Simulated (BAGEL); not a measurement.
# HF/def2-TZVPPD (density fitting with qzvpp-jkfit) run of C2H2 (acetylene)

Aim: the vertical ionisation energy of C2H2 (acetylene) at HF/def2-TZVPPD (density fitting with qzvpp-jkfit), from 2 runs. 

The calculation is run with BAGEL 1.2.2.

2 further runs of the same task are left out: 2 set aside as unsound or not needed.

**What was measured.**

From NIST CCCBDB, for the gas: vertical ionisation energy 11.49 eV.

The runs below are set against these values where they give the same quantity.

## (1) Starting point

C2H2 has 4 atoms, charge 0, and is taken as a singlet. As SMILES, `C#C`. The coordinates come from a PBE0-D4/def2-TZVP relaxation.

Bond lengths: C1–C2 1.197 Å, C1–H3 1.065 Å, C2–H4 1.065 Å. Angles: C1–C2–H4 180.0°, C2–C1–H3 180.0°.

## (2) The energy at HF/def2-TZVPPD (density fitting with qzvpp-jkfit)

File input.json:

```json
{ "bagel" : [

{
  "title" : "molecule",
  "basis" : "def2-tzvppd.json",
  "df_basis" : "qzvpp-jkfit",
  "angstrom" : "true",
  "geometry" : [
    { "atom" : "C", "xyz" : [       0.155500,      -0.542100,       0.200400 ] },
    { "atom" : "C", "xyz" : [      -0.155500,       0.542100,      -0.200400 ] },
    { "atom" : "H", "xyz" : [       0.432200,      -1.506500,       0.556900 ] },
    { "atom" : "H", "xyz" : [      -0.432200,       1.506500,      -0.556900 ] }
  ]
},

{
  "title" : "hf"
},

{
  "title" : "print",
  "file" : "orbitals.molden",
  "orbitals" : "true"
}

]}
```

The basis set def2-TZVPPD is read from a file made from the Basis Set Exchange's data (not shown).

On the command line:

```sh
BAGEL_NUM_THREADS=1 BAGEL input.json > input.out
```

Log:

```text
* using 1 threads per process

  ===============================================================
  ===============================================================

  *** Geometry ***

  { "atom" : "C", "xyz" : [      0.293852,     -1.024421,      0.378701 ] },
  { "atom" : "C", "xyz" : [     -0.293852,      1.024421,     -0.378701 ] },
  { "atom" : "H", "xyz" : [      0.816740,     -2.846872,      1.052388 ] },
  { "atom" : "H", "xyz" : [     -0.816740,      2.846872,     -1.052388 ] },

  Number of auxiliary basis functions:      186

  Since a DF basis is specified, we compute 2- and 3-index integrals:
    o Being stored without compression. Storage requirement is 0.017 GB

  Number of basis functions:      108
  Number of electrons      :       14

    * METHOD: MOLECULE                             0.05

  *** RHF ***

  === Nuclear Repulsion ===
    24.8454048114

      * DIIS with orbital gradients will be used.

  === RHF iteration (def2-tzvppd.json) ===
      0        -76.74535644          0.02070327           0.01
      1        -76.83868904          0.00778186           0.01
      2        -76.85183470          0.00141055           0.01
      3        -76.85240091          0.00009090           0.01
      4        -76.85240383          0.00001152           0.01
      5        -76.85240389          0.00000194           0.01
      6        -76.85240389          0.00000031           0.01
      7        -76.85240389          0.00000005           0.01
      8        -76.85240389          0.00000001           0.01
    * SCF iteration converged.

    * Permanent dipole moment:
           (   -0.000000,    -0.000000,    -0.000000) a.u.

    * METHOD: HF                                   0.14

    * METHOD: PRINT                                0.02

  ===============================================================
```

Wall time 0.36 s (1 thread of Arm Neoverse V2, shared host).

## (3) The doublet cation

File calc.json:

```json
{ "bagel" : [

{
  "title" : "molecule",
  "basis" : "def2-tzvppd.json",
  "df_basis" : "qzvpp-jkfit",
  "angstrom" : true,
  "geometry" : [
    { "atom" : "C", "xyz" : [       0.155500,      -0.542100,       0.200400 ] },
    { "atom" : "C", "xyz" : [      -0.155500,       0.542100,      -0.200400 ] },
    { "atom" : "H", "xyz" : [       0.432200,      -1.506500,       0.556900 ] },
    { "atom" : "H", "xyz" : [      -0.432200,       1.506500,      -0.556900 ] }
  ]
},

{
  "title" : "uhf",
  "charge" : 1,
  "nopen" : 1
},

{
  "title" : "print",
  "file" : "orbitals.molden",
  "orbitals" : true
}

]}
```

The basis set def2-TZVPPD is read from a file made from the Basis Set Exchange's data (not shown).

On the command line:

```sh
BAGEL_NUM_THREADS=1 BAGEL calc.json > calc.out
```

Log:

```text
* using 1 threads per process

  ===============================================================
  ===============================================================

  *** Geometry ***

  { "atom" : "C", "xyz" : [      0.293852,     -1.024421,      0.378701 ] },
  { "atom" : "C", "xyz" : [     -0.293852,      1.024421,     -0.378701 ] },
  { "atom" : "H", "xyz" : [      0.816740,     -2.846872,      1.052388 ] },
  { "atom" : "H", "xyz" : [     -0.816740,      2.846872,     -1.052388 ] },

  Number of auxiliary basis functions:      186

  Since a DF basis is specified, we compute 2- and 3-index integrals:
    o Being stored without compression. Storage requirement is 0.017 GB

  Number of basis functions:      108
  Number of electrons      :       14

    * METHOD: MOLECULE                             0.05

  *** Open-shell HF ***

  === Nuclear Repulsion ===
    24.8454048114

      * DIIS with orbital gradients will be used.

  === UHF iteration (def2-tzvppd.json) ===
      0        -76.44174010          0.02367027           0.02
      1        -76.48851404          0.00595525           0.02
      2        -76.49158780          0.00160729           0.02
      3        -76.49187033          0.00024177           0.02
      4        -76.49188440          0.00004198           0.02
      5        -76.49188791          0.00000539           0.02
      6        -76.49188868          0.00000173           0.02
      7        -76.49188883          0.00000076           0.02
      8        -76.49188887          0.00000006           0.02
      9        -76.49188887          0.00000001           0.02
    * SCF iteration converged.

    * S^2 (UHF) is 0.7548

    * Permanent dipole moment:
           (    0.000000,     0.000000,    -0.000000) a.u.

    * METHOD: UHF                                  0.27

    * METHOD: PRINT                                0.02

  ===============================================================
```

It took 0.5 s on 1 thread of Arm Neoverse V2, shared host.

## (4) Outcome

At HF/def2-TZVPPD (density fitting with qzvpp-jkfit):

```
                                          quantity         value
                        singlet C2H2: total energy  -76.85240 Eh
                       singlet C2H2: dipole moment        0.00 D
                         singlet C2H2: HOMO energy     -11.21 eV
                         singlet C2H2: LUMO energy       1.97 eV
                       singlet C2H2: HOMO–LUMO gap      13.18 eV
                      doublet cation: total energy  -76.49189 Eh
                              doublet cation: ⟨S²⟩         0.755
vertical ionisation energy (to the doublet cation)      9.810 eV
```

**Reading.** The vertical ionisation energy comes to 9.81 eV (226 kcal/mol). −ε(HOMO) before ionisation, 11.21 eV, is 1.40 eV above this ionisation energy. The measured vertical value is 11.49 eV (NIST CCCBDB): this level is 1.68 eV (15 %) too low.
